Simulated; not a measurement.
With DFT-PBE with PAW potentials, Rb in the bcc (W type) structure (Im-3m) relaxes to a = 5.671 Å.

Electronic character: metallic (no gap).

The bulk modulus is 2.8 GPa. The relaxed-ion elastic constants in GPa are C11 = 3.0, C12 = 2.6, C44 = 2.0. The elastic constants imply a Debye temperature near 55.1 K.

Measured, for comparison: a (Å) 5.576 [static lattice; 0 K; as given in Gábor I. Csonka, John P. Perdew, Adrienn Ruzsinszky et al., Physical Review B (2009), arXiv:0903.4037] against 5.671; B₀ (GPa) 2.9 [static lattice; 0 K; sources disagree; as given in H. Levämäki, M. P. J. Punkkinen, K. Kokko et al., Physical Review B (2014), arXiv:1402.3671] against 2.8; C11 (GPa) 3.4 [temperature not stated; as given in arXiv:1601.06701] against 3.0. The calculation is for a static lattice.

The cell was relaxed with PBE under the symmetry of its start. As this level gives no gap, shear constants depend on the k-mesh and smearing (Fermi–Dirac, 0.1 eV here). Spin–orbit coupling is left out wherever it is not named.

Potentials: the later of the program's two PAW sets.
